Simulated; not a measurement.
Rock-salt EuSe, treated with r²SCAN (PAW).

Numerical settings: plane-wave cutoff 560 eV, 16×16×16 k mesh, Fermi–Dirac smearing 0.05 eV, spin-polarised with parallel moments, scalar-relativistic PAW data made under PBE.

Energies at three volumes about the minimum:

| V (Å³/atom) | E − E_lowest (meV/atom) |
|---|---|
| 28.106 | 1.71 |
| 28.680 | 0.00 |
| 29.254 | 1.59 |

### Question
Fit a parabola by hand: where is the minimum, and what is the bulk modulus?

### Answer
Slopes: (0.00 − 1.71)/(28.680 − 28.106) = -2.979 and (1.59 − 0.00)/(29.254 − 28.680) = 2.770 meV/Å³. Curvature E″ = 2 × (2.770 − (-2.979))/(29.254 − 28.106) = 10.016 meV/Å⁶. From the middle of the first interval, the slope vanishes at V0 = 28.3930 − (-2.979)/10.016 = 28.690 Å³/atom. B = V0 E″ = 28.690 × 10.016 meV/Å³ × 0.1602 GPa per meV/Å³ = 46.0 GPa. The full Birch–Murnaghan fit to all volumes gives V0 = 28.681 Å³/atom and B0 = 46.0 GPa.

Measured, for comparison: bulk modulus 52 GPa (room temperature, not corrected to a static lattice; as tabulated in arXiv:1003.2039). Computed (rounded) less measured: bulk modulus -12 %.

Note: the magnetic order was assumed, not searched for or taken from measurement; the 4f shell is treated without U or exact exchange, so its levels and filling can be wrong.

The program is a code for electronic structure.
